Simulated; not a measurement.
# BP+ (quartet): one geometry, many settings at distance B1–P2 = 4.064 Å

What do other methods and options give for BP+ (quartet) at this geometry, and how long do they take?

Method: the settings change from run to run; program: unnamed code, Gaussian basis.

15 further runs of the same task are left out: 9 that didn't finish, 6 set aside as unsound or not needed. Runs told in other sessions of the task aren't counted.

### 1 The geometry

The geometry derives from a PBE0/def2-TZVP stationary point (not a proven minimum). One bond is set to the value named and the two fragments are kept rigid.

2 atoms, charge 1, spin multiplicity 4.

Atoms are counted from 1 here; the program's logs count them from 0.

No contacts short enough for the rule that draws bonds.

### 2 HF (ROHF)/cc-pVDZ

Contents of in.yaml:

```yaml
crystal:
  periodic: [false, false, false]
  atoms:
    - {symbol: B, position_ang: [0.000000, 0.000000, 0.000000]}
    - {symbol: P, position_ang: [0.000000, 0.000000, 4.064000]}
basis:
  gaussian: {orbitals: cc-pVDZ}
total_charge: 1
magnetization: {spin_polarized: false, initial_magnetization: 3}
hamiltonian: {xc: hf}
output: {orbitals: {seedname: orbitals}}
```

Started as:

```bash
$ dft run in.yaml --threads 1 --pin off --events-out ev --progress --plain --max-ram 2393MiB
```

Log:

```text
Functional definition: HF
  name "HF"
  cite "Fock, Z. Phys. 61, 126 (1930) doi:10.1007/BF01340294"
  parent pbe
  exchange = exact_x
  correlation = 0
325 factors; integrals over basis functions are off by at most 3.1e-4 eV
mean field evaluation 1: about -9930.4117 eV, gradient 7.4e0 eV
mean field evaluation 2: about -9930.4267 eV, gradient 7.4e0 eV
mean field evaluation 4: about -9930.6001 eV, gradient 4.6e0 eV
mean field evaluation 8: about -9930.7318 eV, gradient 6.1e-1 eV
mean field evaluation 16: about -9930.7401 eV, gradient 5.9e-4 eV
mean field -9930.74006340 eV, -364.9479660326 hartree, gradient 3.9e-5 eV, S^2 3.750000; 0 other end points of the search recorded, 0 dependent functions left out
reference -9930.74006340 eV, -364.9479660326 hartree; 11, 8 occupied and 21, 24 virtual orbitals, 325 factors
Total energy: -9930.74006340 eV, -364.9479660326 hartree
```

Run time: 0.24 s. Hardware: 1 thread of Intel Xeon at 2.80GHz, shared host.

### 3 CCSDT(Q)/B/cc-pVDZ

Contents of in.yaml:

```yaml
crystal:
  periodic: [false, false, false]
  atoms:
    - {symbol: B, position_ang: [0.000000, 0.000000, 0.000000]}
    - {symbol: P, position_ang: [0.000000, 0.000000, 4.064000]}
basis:
  gaussian: {orbitals: cc-pVDZ, point_charges: [{charge: 0.50, position_ang: [3.511, 0.238, -0.938]}]}
total_charge: 1
magnetization: {spin_polarized: true, initial_magnetization: 3}
hamiltonian: {xc: {name: PBE0}}
correlation: {method: ccsdt_q_b, electrons: outside_noble_gas, diis_vectors: 2}
```

Launched as before.

Log (excerpt; [...] marks lines left out):

```text
Functional definition: PBE0
  name "PBE0"
  cite "Adamo & Barone, J. Chem. Phys. 110, 6158 (1999) doi:10.1063/1.478522"
  cite "Perdew, Burke & Ernzerhof, Phys. Rev. Lett. 77, 3865 (1996) doi:10.1103/PhysRevLett.77.3865"
  parent pbe
[...]
548 factors; integrals over basis functions are off by at most 1.4e-7 eV
[...]
mean field -9942.77177836 eV, -365.3901234020 hartree, gradient 7.7e-6 eV, S^2 3.752819; 6 other end points of the search recorded, 0 dependent functions left out
6 core orbitals not correlated: weight in the atoms' cores, before any rotation towards them, 1.000 or more for the frozen orbitals, at most 0.000 for the correlated occupied ones
reference -9928.40571297 eV, -364.8621802366 hartree; 5, 2 occupied and 21, 24 virtual orbitals, 548 factors
second order -2.78449326 eV of doubles, -0.14380025 eV of singles
cycle   1  -3.19735931 eV  change   -9.5e-1 eV  update   9.8e-2
[...]
cycle  50  -4.28016413 eV  change   -2.0e-8 eV  update   3.3e-7
perturbative correction -0.00327779 eV, -0.0001204567 hartree
WARN: these amplitudes may be one of several solutions (largest doubles amplitude 0.13, level shift 6.51 eV)
Total energy: -9932.68915489 eV, -365.0195938238 hartree
```

Wall time 9.5 s (1 thread of Intel Xeon at 2.80GHz, shared host).

From the report: ⟨S²⟩ of the determinant 3.753 (pure quartet: 3.75); correlation -4.2834 eV; T1 0.100; largest double amplitude 0.13. The orbitals are Kohn-Sham ones, so correlation energy and T1 don't compare with those on Hartree-Fock orbitals. The report flags that the cluster equations may have other roots.

### 4 CCSD on ROHF/def2-SVPD

Contents of in.yaml:

```yaml
crystal:
  periodic: [false, false, false]
  atoms:
    - {symbol: B, position_ang: [0.000000, 0.000000, 0.000000]}
    - {symbol: P, position_ang: [0.000000, 0.000000, 4.064000]}
basis:
  gaussian: {orbitals: def2-SVPD}
total_charge: 1
magnetization: {spin_polarized: false, initial_magnetization: 3}
correlation: {method: ccsd, electrons: outside_noble_gas}
accuracy: high
scf: {lower_state_search: full}
output: {forces: true}
```

The command is unchanged.

Log (excerpt; [...] marks lines left out):

```text
Functional definition: HF
  name "HF"
  cite "Fock, Z. Phys. 61, 126 (1930) doi:10.1007/BF01340294"
  parent pbe
[...]
743 factors; integrals over basis functions are off by at most 3.2e-9 eV
[...]
mean field -9926.87785293 eV, -364.8060324156 hartree, gradient 5.7e-8 eV, S^2 3.750000; 10 other end points of the search recorded, 0 dependent functions left out
[...]
determinant -9926.87785293 eV, -364.8060324156 hartree, with singles and doubles -9930.88542280 eV, -364.9533078918 hartree
determinant -9924.88389909 eV, -364.7327559638 hartree, with singles and doubles -9928.71789192 eV, -364.8736526013 hartree
determinant -9924.70580199 eV, -364.7262110161 hartree, with singles and doubles -9928.54734474 eV, -364.8673851083 hartree
determinant -9924.67551612 eV, -364.7250980306 hartree, with singles and doubles -9928.67288640 eV, -364.8719986791 hartree
6 core orbitals not correlated: weight in the atoms' cores, before any rotation towards them, 1.000 or more for the frozen orbitals, at most 0.000 for the correlated occupied ones
reference -9926.87785293 eV, -364.8060324156 hartree; 5, 2 occupied and 33, 36 virtual orbitals, 743 factors
second order -2.77152040 eV of doubles, -0.00423714 eV of singles
cycle   1  -3.98265178 eV  change   -4.1e-2 eV  update   1.3e-2
[...]
cycle  29  -3.98543870 eV  change  -3.9e-10 eV  update  3.3e-10
[...]
Total energy: -9930.86329163 eV, -364.9524945864 hartree
Atom 0 at     0.000000     0.000000     0.000000 Å, force     0.000000     0.000000     0.234367 eV/Å
Atom 1 at     0.000000     0.000000     4.064000 Å, force    -0.000000    -0.000000    -0.234367 eV/Å
Dipole moment:    -0.000000     0.000000    -2.658982 e Å
```

Run time: 5.5 s. Hardware: 1 thread of Intel Xeon at 2.80GHz, shared host.

From the report: correlation -3.9854 eV; T1 0.014; largest double amplitude 0.16.

### 5 NEVPT2(7,7)/def2-SVP

Contents of in.yaml:

```yaml
crystal:
  periodic: [false, false, false]
  atoms:
    - {symbol: B, position_ang: [0.000000, 0.000000, 0.000000]}
    - {symbol: P, position_ang: [0.000000, 0.000000, 4.064000]}
basis:
  gaussian: {orbitals: def2-SVP, fitting: {mean_field: def2-universal-jkfit}}
total_charge: 1
magnetization: {spin_polarized: false, initial_magnetization: 3}
correlation: {method: sc_nevpt2, electrons: outside_noble_gas, active_space: {window: {electrons: 7, orbitals: 7}, states: [{multiplicity: 4, weights: [1, 1, 1]}, {multiplicity: 6, weights: [1]}], root: 1}}
output: {forces: true}
```

Launched as before.

Log (excerpt; [...] marks lines left out):

```text
Functional definition: HF
  name "HF"
  cite "Fock, Z. Phys. 61, 126 (1930) doi:10.1007/BF01340294"
  parent pbe
[...]
203 factors; integrals over basis functions are off by at most 3.6e-2 eV
[...]
mean field -9926.82700202 eV, -364.8041636791 hartree, gradient 2.6e-6 eV, S^2 3.750000; 0 other end points of the search recorded, 0 dependent functions left out
reference -9926.82700202 eV, -364.8041636791 hartree; 11, 8 occupied and 21, 24 virtual orbitals, 203 factors
state -9927.52076461 eV, -364.8296589843 hartree
state -9925.46482729 eV, -364.7541046812 hartree
state -9925.46392036 eV, -364.7540713522 hartree
state -9927.52076461 eV, -364.8296589843 hartree; corrected -9929.80963847 eV, -364.9137735471 hartree
state -9925.46482729 eV, -364.7541046812 hartree; corrected -9927.55409736 eV, -364.8308839402 hartree
state -9925.46392036 eV, -364.7540713522 hartree; corrected -9927.55299349 eV, -364.8308433738 hartree
state -9923.81409337 eV, -364.6934413285 hartree
state -9923.81409337 eV, -364.6934413285 hartree; corrected -9925.78332500 eV, -364.7658092561 hartree
[...]
Total energy: -9927.55409736 eV, -364.8308839402 hartree
Atom 0 at     0.000000     0.000000     0.000000 Å, force    -0.000000     0.000000     0.055593 eV/Å
Atom 1 at     0.000000     0.000000     4.064000 Å, force     0.000000    -0.000000    -0.055593 eV/Å
Dipole moment:    -0.000000    -0.000000     0.959863 e Å
```

It took 2.3 s on 1 thread of Intel Xeon at 2.80GHz, shared host.

From the report: 216 determinants; active occupations (of the averaged states) 1.98, 1.68, 1.00, 0.76, 0.76, 0.52, 0.31.

### 6 NEVPT4(SD)(3,5)/cc-pVDZ

Contents of in.yaml:

```yaml
crystal:
  periodic: [false, false, false]
  atoms:
    - {symbol: B, position_ang: [0.000000, 0.000000, 0.000000]}
    - {symbol: P, position_ang: [0.000000, 0.000000, 4.064000]}
basis:
  gaussian: {orbitals: cc-pVDZ}
total_charge: 1
magnetization: {spin_polarized: false, initial_magnetization: 3}
correlation: {method: fic_nevpt4_sd, electrons: outside_noble_gas, active_space: {window: {electrons: 3, orbitals: 5}, states: [{multiplicity: 4, weights: [0.5, 1, 1, 0.5]}], root: 3}}
```

Same command.

Log (excerpt; [...] marks lines left out):

```text
Functional definition: HF
  name "HF"
  cite "Fock, Z. Phys. 61, 126 (1930) doi:10.1007/BF01340294"
  parent pbe
[...]
548 factors; integrals over basis functions are off by at most 1.4e-7 eV
[...]
mean field -9930.74008040 eV, -364.9479666574 hartree, gradient 3.1e-6 eV, S^2 3.750000; 0 other end points of the search recorded, 0 dependent functions left out
reference -9930.74008040 eV, -364.9479666574 hartree; 11, 8 occupied and 21, 24 virtual orbitals, 548 factors
state -9930.15265928 eV, -364.9263793293 hartree
state -9928.62565499 eV, -364.8702629568 hartree
state -9928.62565499 eV, -364.8702629568 hartree
state -9928.47027792 eV, -364.8645529546 hartree
state -9930.15265928 eV, -364.9263793293 hartree; corrected -9934.46052111 eV, -365.0846903315 hartree
state -9928.62565499 eV, -364.8702629568 hartree; corrected -9932.33594591 eV, -365.0066136332 hartree
state -9928.62565499 eV, -364.8702629568 hartree; corrected -9932.33594591 eV, -365.0066136332 hartree
state -9928.47027792 eV, -364.8645529546 hartree; corrected -9932.31388905 eV, -365.0058030583 hartree
Total energy: -9932.31388905 eV, -365.0058030583 hartree
```

Wall time 2.6 s (1 thread of Intel Xeon at 2.80GHz, shared host).

From the report: 3 determinants; active occupations (of the averaged states) 0.83, 0.83, 0.67, 0.67, 0.00.

### 7 BCCD on UHF/def2-SVPD

Contents of in.yaml:

```yaml
crystal:
  periodic: [false, false, false]
  atoms:
    - {symbol: B, position_ang: [0.000000, 0.000000, 0.000000]}
    - {symbol: P, position_ang: [0.000000, 0.000000, 4.064000]}
basis:
  gaussian: {orbitals: def2-SVPD, point_charges: [{charge: -1.00, position_ang: [3.529, 0.339, -0.697]}]}
total_charge: 1
magnetization: {spin_polarized: true, initial_magnetization: 3}
correlation: {method: bccd, electrons: all}
```

The command is unchanged.

Log (excerpt; [...] marks lines left out):

```text
Functional definition: HF
  name "HF"
  cite "Fock, Z. Phys. 61, 126 (1930) doi:10.1007/BF01340294"
  parent pbe
[...]
414 factors; integrals over basis functions are off by at most 3.9e-4 eV
[...]
mean field -9930.86236831 eV, -364.9524606551 hartree, gradient 7.9e-6 eV, S^2 3.785049; 12 other end points of the search recorded, 0 dependent functions left out
determinant -9930.86236831 eV, -364.9524606551 hartree, with singles and doubles -9935.08741348 eV, -365.1077282014 hartree
determinant -9927.83074203 eV, -364.8410504442 hartree, with singles and doubles -9931.66853574 eV, -364.9820867619 hartree
determinant -9927.80397504 eV, -364.8400667756 hartree, with singles and doubles -9931.65433895 eV, -364.9815650395 hartree
determinant -9927.74457254 eV, -364.8378837738 hartree, with singles and doubles -9931.56252448 eV, -364.9781909197 hartree
determinant -9927.66026298 eV, -364.8347854546 hartree, with singles and doubles -9931.49097547 eV, -364.9755615423 hartree
determinant -9927.64346847 eV, -364.8341682680 hartree, with singles and doubles -9931.45309461 eV, -364.9741694463 hartree
reference -9930.86236831 eV, -364.9524606551 hartree; 11, 8 occupied and 33, 36 virtual orbitals, 414 factors
second order -2.99069870 eV of doubles, -0.00000000 eV of singles
cycle   1  -4.20710198 eV  change   -8.1e-2 eV  update   1.5e-2
[...]
cycle  10  -4.19805187 eV  change    2.3e-6 eV  update   1.2e-5
Total energy: -9935.06042018 eV, -365.1067362157 hartree
```

It took 5 s on 1 thread of Intel Xeon at 2.80GHz, shared host.

From the report: ⟨S²⟩ of the determinant 3.785 (pure quartet: 3.75); correlation -4.1981 eV; largest double amplitude 0.16.

### 8 MRCISD+Q(5,6)/6-31G

Contents of in.yaml:

```yaml
crystal:
  periodic: [false, false, false]
  atoms:
    - {symbol: B, position_ang: [0.000000, 0.000000, 0.000000]}
    - {symbol: P, position_ang: [0.000000, 0.000000, 4.064000]}
basis:
  gaussian: {orbitals: 6-31G}
total_charge: 1
magnetization: {spin_polarized: false, initial_magnetization: 3}
correlation: {method: fic_mrcisd_q, electrons: outside_noble_gas, active_space: {window: {electrons: 5, orbitals: 6}}}
```

Same command.

Log (excerpt; [...] marks lines left out):

```text
Functional definition: HF
  name "HF"
  cite "Fock, Z. Phys. 61, 126 (1930) doi:10.1007/BF01340294"
  parent pbe
[...]
266 factors; integrals over basis functions are off by at most 2.8e-4 eV
[...]
mean field -9930.15586143 eV, -364.9264970061 hartree, gradient 1.4e-6 eV, S^2 3.750000; 0 other end points of the search recorded, 0 dependent functions left out
reference -9930.15586143 eV, -364.9264970061 hartree; 11, 8 occupied and 11, 14 virtual orbitals, 266 factors
state -9931.27453102 eV, -364.9676073554 hartree
contracted CI cycle   1: correlation 0.00000000 eV, 0.0000000000 hartree, residual 5.04e0 eV
contracted CI cycle   2: correlation -0.78407222 eV, -0.0288141226 hartree, residual 1.51e0 eV
contracted CI cycle   3: correlation -0.88506942 eV, -0.0325257013 hartree, residual 5.78e-1 eV
contracted CI cycle   4: correlation -0.89749773 eV, -0.0329824333 hartree, residual 1.79e-1 eV
contracted CI cycle   5: correlation -0.89841667 eV, -0.0330162038 hartree, residual 5.29e-2 eV
contracted CI cycle   6: correlation -0.89849783 eV, -0.0330191863 hartree, residual 1.98e-2 eV
contracted CI cycle   7: correlation -0.89851012 eV, -0.0330196377 hartree, residual 7.78e-3 eV
contracted CI cycle   8: correlation -0.89851210 eV, -0.0330197106 hartree, residual 3.32e-3 eV
contracted CI cycle   9: correlation -0.89851254 eV, -0.0330197269 hartree, residual 1.62e-3 eV
contracted CI cycle  10: correlation -0.89851265 eV, -0.0330197310 hartree, residual 7.64e-4 eV
state -9931.27453102 eV, -364.9676073554 hartree; corrected -9932.20998093 eV, -365.0019845054 hartree
Total energy: -9932.20998093 eV, -365.0019845054 hartree
```

It took 0.96 s on 1 thread of Intel Xeon at 2.80GHz, shared host.

From the report: 24 determinants; active occupations 1.87, 1.00, 1.00, 1.00, 0.07, 0.07.

### 9 CASCI(5,4)/cc-pVDZ

Contents of in.yaml:

```yaml
crystal:
  periodic: [false, false, false]
  atoms:
    - {symbol: B, position_ang: [0.000000, 0.000000, 0.000000]}
    - {symbol: P, position_ang: [0.000000, 0.000000, 4.064000]}
basis:
  gaussian: {orbitals: cc-pVDZ}
total_charge: 1
magnetization: {spin_polarized: false, initial_magnetization: 3}
correlation: {active_space: {window: {electrons: 5, orbitals: 4}, fixed_orbitals: true, states: [{multiplicity: 4, weights: [1, 1, 1]}]}}
accuracy: high
```

Same command.

Log:

```text
Functional definition: HF
  name "HF"
  cite "Fock, Z. Phys. 61, 126 (1930) doi:10.1007/BF01340294"
  parent pbe
  exchange = exact_x
  correlation = 0
566 factors; integrals over basis functions are off by at most 2.8e-9 eV
mean field evaluation 1: about -9930.4090 eV, gradient 7.5e0 eV
mean field evaluation 2: about -9930.4277 eV, gradient 7.3e0 eV
mean field evaluation 4: about -9930.6015 eV, gradient 4.6e0 eV
mean field evaluation 8: about -9930.7322 eV, gradient 6.0e-1 eV
mean field evaluation 16: about -9930.7401 eV, gradient 5.9e-4 eV
mean field -9930.74008041 eV, -364.9479666577 hartree, gradient 1.3e-8 eV, S^2 3.750000; 0 other end points of the search recorded, 0 dependent functions left out
reference -9930.74008041 eV, -364.9479666577 hartree; 11, 8 occupied and 21, 24 virtual orbitals, 566 factors
state -9930.74008041 eV, -364.9479666577 hartree
state -9922.59637358 eV, -364.6486909518 hartree
state -9922.15826942 eV, -364.6325909208 hartree
Total energy: -9925.16490781 eV, -364.7430828434 hartree
```

Run time: 0.36 s. Hardware: 1 thread of Intel Xeon at 2.80GHz, shared host.

From the report: 2 determinants; active occupations (of the averaged states) 1.33, 1.33, 1.33, 1.00.

### 10 CASSCF(3,7)/cc-pVDZ

Contents of in.yaml:

```yaml
crystal:
  periodic: [false, false, false]
  atoms:
    - {symbol: B, position_ang: [0.000000, 0.000000, 0.000000]}
    - {symbol: P, position_ang: [0.000000, 0.000000, 4.064000]}
basis:
  gaussian: {orbitals: cc-pVDZ}
total_charge: 1
magnetization: {spin_polarized: false, initial_magnetization: 3}
correlation: {active_space: {window: {electrons: 3, orbitals: 7}, states: [{multiplicity: 4, weights: [0.5, 0.5, 1, 1]}]}}
output: {forces: true}
```

The command is unchanged.

Log (excerpt; [...] marks lines left out):

```text
Functional definition: HF
  name "HF"
  cite "Fock, Z. Phys. 61, 126 (1930) doi:10.1007/BF01340294"
  parent pbe
[...]
548 factors; integrals over basis functions are off by at most 1.4e-7 eV
[...]
mean field -9930.74008040 eV, -364.9479666574 hartree, gradient 3.1e-6 eV, S^2 3.750000; 0 other end points of the search recorded, 0 dependent functions left out
reference -9930.74008040 eV, -364.9479666574 hartree; 11, 8 occupied and 21, 24 virtual orbitals, 548 factors
state -9930.41752019 eV, -364.9361127882 hartree
state -9928.66571935 eV, -364.8717352949 hartree
state -9928.66571935 eV, -364.8717352949 hartree
state -9928.55418714 eV, -364.8676365616 hartree
an earlier search ended where averaged states of different weights were degenerate, so these states were given the mean of their weights and the orbitals were optimised with it
[...]
Total energy: -9928.92050875 eV, -364.8810986327 hartree
Atom 0 at     0.000000     0.000000     0.000000 Å, force     0.000000    -0.000000    -0.058293 eV/Å
Atom 1 at     0.000000     0.000000     4.064000 Å, force    -0.000000     0.000000     0.058293 eV/Å
Dipole moment:    -0.000000     0.000000     0.169815 e Å
```

Wall time 2.5 s (1 thread of Intel Xeon at 2.80GHz, shared host).

From the report: 35 determinants; active occupations (of the averaged states) 0.83, 0.75, 0.75, 0.67, 0.00, 0.00, 0.00.

### 11 The runs in one table

Where basis and cores are those of an earlier FCI/cc-pVDZ run (-9934.6130 eV), and the records show the same count of frozen orbitals and kind of state, the miss against it is given; a blank cell means that this couldn't be shown. † marks a result that the program doubts.

```csv
level,correlated,functions,energy (eV),from FCI (meV),time
HF (ROHF)/cc-pVDZ,,32,-9930.7401,3872.9,0.24 s
"CCSDT(Q)/B/cc-pVDZ (beside a point charge, on PBE0 orbitals) †",outside noble gas,32,-9932.6892,,9.5 s
CCSD on ROHF/def2-SVPD,outside noble gas,44,-9930.8633,,5.5 s
"NEVPT2(7,7)/def2-SVP (excited root 1 of an average)",outside noble gas,32,-9927.5541,,2.3 s
"NEVPT4(SD)(3,5)/cc-pVDZ (excited root 3 of an average)",outside noble gas,32,-9932.3139,,2.6 s
BCCD on UHF/def2-SVPD (beside a point charge),all,44,-9935.0604,,5 s
"MRCISD+Q(5,6)/6-31G",outside noble gas,22,-9932.2100,,0.96 s
"CASCI(5,4)/cc-pVDZ (mean of several states)",,32,-9925.1649,,0.36 s
"CASSCF(3,7)/cc-pVDZ (mean of several states)",,32,-9928.9205,,2.5 s
```

### 12 Results

| quantity | value |
| --- | --- |
| runs | 9 |
| quickest | HF (ROHF)/cc-pVDZ, 0.24 s |
| slowest | CCSDT(Q)/B/cc-pVDZ (beside a point charge, on PBE0 orbitals) †, 9.5 s |

What this shows: Total energies in different bases, with other cores or another treatment of relativity can't be set against each other. CCSDT(Q)/B/cc-pVDZ (beside a point charge, on PBE0 orbitals) † took 40 times as long as HF (ROHF)/cc-pVDZ; the jobs differ in more than the method. Hartree-Fock, CASSCF and CASCI lack dynamic correlation by design.
